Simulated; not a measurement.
InSb:
Space group F-43m (No. 216); a = 6.5574 Å, b = 6.5574 Å, c = 6.5574 Å, α = 90.00°, β = 90.00°, γ = 90.00°

| atom | site | symmetry | x | y | z |
|---|---|---|---|---|---|
| In | 4a | -43m | 0.0000 | 0.0000 | 0.0000 |
| Sb | 4c | -43m | 0.2500 | 0.2500 | 0.2500 |
(The calculation used a cell of 2 atoms; values per cell refer to that cell.)

Relaxed with r²SCAN.

Task: Which orbitals make up the states near the Fermi level in plane-wave PAW r²SCAN?

Result: Within 0.5 eV of the Fermi level: Sb 5p 79 %, In 5p 18 %. Projections are on Löwdin-orthogonalised atomic valence shells; empty p or d shells of many metals are not among them.

Task: Tabulate the density of states.

Result: States/eV per cell of 2 atoms, in 0.25 eV bins, energy from the Fermi level.

| E (eV) | total | Sb 5p | In 5p | In 5s |
|---|---|---|---|---|
| -7.85 | 0.00 | 0.00 | 0.00 | 0.00 |
| -7.60 | 0.00 | 0.00 | 0.00 | 0.00 |
| -7.35 | 0.00 | 0.00 | 0.00 | 0.00 |
| -7.10 | 0.00 | 0.00 | 0.00 | 0.00 |
| -6.85 | 0.00 | 0.00 | 0.00 | 0.00 |
| -6.60 | 0.00 | 0.00 | 0.00 | 0.00 |
| -6.35 | 0.00 | 0.00 | 0.00 | 0.00 |
| -6.10 | 0.00 | 0.00 | 0.00 | 0.00 |
| -5.85 | 0.92 | 0.38 | 0.01 | 0.51 |
| -5.60 | 2.28 | 0.93 | 0.15 | 1.09 |
| -5.35 | 1.23 | 0.50 | 0.11 | 0.53 |
| -5.10 | 0.78 | 0.32 | 0.07 | 0.32 |
| -4.85 | 0.57 | 0.23 | 0.05 | 0.22 |
| -4.60 | 0.44 | 0.18 | 0.04 | 0.16 |
| -4.35 | 0.35 | 0.15 | 0.03 | 0.13 |
| -4.10 | 0.28 | 0.12 | 0.02 | 0.10 |
| -3.85 | 0.24 | 0.10 | 0.02 | 0.08 |
| -3.60 | 0.19 | 0.08 | 0.02 | 0.06 |
| -3.35 | 0.16 | 0.07 | 0.01 | 0.05 |
| -3.10 | 0.80 | 0.44 | 0.28 | 0.05 |
| -2.85 | 1.68 | 0.96 | 0.61 | 0.06 |
| -2.60 | 1.42 | 0.81 | 0.50 | 0.06 |
| -2.35 | 1.74 | 1.03 | 0.60 | 0.06 |
| -2.10 | 2.00 | 1.23 | 0.68 | 0.05 |
| -1.85 | 1.90 | 1.20 | 0.61 | 0.04 |
| -1.60 | 1.79 | 1.17 | 0.55 | 0.03 |
| -1.35 | 1.70 | 1.15 | 0.49 | 0.03 |
| -1.10 | 1.57 | 1.11 | 0.42 | 0.02 |
| -0.85 | 0.94 | 0.68 | 0.23 | 0.01 |
| -0.60 | 0.58 | 0.44 | 0.13 | 0.01 |
| -0.35 | 0.35 | 0.27 | 0.06 | 0.00 |
| -0.10 | 0.09 | 0.08 | 0.01 | 0.00 |
| 0.15 | 0.00 | 0.00 | 0.00 | 0.00 |
| 0.40 | 0.00 | 0.00 | 0.00 | 0.00 |
| 0.65 | 0.01 | 0.00 | 0.00 | 0.00 |
| 0.90 | 0.09 | 0.02 | 0.02 | 0.03 |
| 1.15 | 0.30 | 0.07 | 0.07 | 0.10 |
| 1.40 | 0.49 | 0.14 | 0.11 | 0.15 |
| 1.65 | 0.98 | 0.31 | 0.24 | 0.27 |
| 1.90 | 1.80 | 0.58 | 0.48 | 0.44 |
| 2.15 | 2.27 | 0.75 | 0.62 | 0.54 |
| 2.40 | 1.30 | 0.43 | 0.35 | 0.29 |
| 2.65 | 1.06 | 0.32 | 0.33 | 0.20 |
| 2.90 | 1.01 | 0.24 | 0.43 | 0.14 |
| 3.15 | 0.96 | 0.22 | 0.46 | 0.11 |
| 3.40 | 1.02 | 0.21 | 0.58 | 0.07 |
| 3.65 | 1.36 | 0.28 | 0.81 | 0.06 |
| 3.90 | 2.39 | 0.55 | 1.33 | 0.08 |
| 4.15 | 1.51 | 0.38 | 0.82 | 0.06 |
| 4.40 | 1.25 | 0.32 | 0.67 | 0.05 |
| 4.65 | 1.97 | 0.50 | 0.93 | 0.07 |

The cell was relaxed with r²SCAN under the symmetry of its start. The measured gap is 0.26 eV (E0, Γ; static lattice; as given in arXiv:2302.06325), which this level misses. Scalar-relativistic: spin–orbit coupling is off unless named, which matters more the heavier the elements.

Potentials: the earlier of the program's two PAW sets. The files were generated under PBE; for other functionals the program regenerates the frozen cores, and for LDA and PBEsol the local potential too.
